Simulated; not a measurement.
With DFT-PBE+D3(BJ) with PAW potentials, Ni in the fcc (Cu type) structure (Fm-3m) relaxes to a = 3.478 Å. Ni has 12 nearest neighbours from 2.46 Å (cuboctahedral).

Electronic character: metallic (no gap). The magnetic state found is ferromagnetic.

Measured, for comparison: a (Å) 3.508 [static lattice; 0 K; as given in Daniel Mejia-Rodriguez, S. B. Trickey, Physical review. B. (2018), arXiv:1807.09216] against 3.478. The calculation is for a static lattice.

The PBE+D3(BJ) relaxation kept the symmetry of its start. Magnetic state: ferromagnetic, chosen from 3 collinear starts compared on coarse meshes (ties went to the first, and starts can fall back to one state), not a proven ground state. Textbook magnetic order: ferromagnetic. The pairwise dispersion correction was not fitted to metals.

Potentials: the later of the program's two PAW sets.
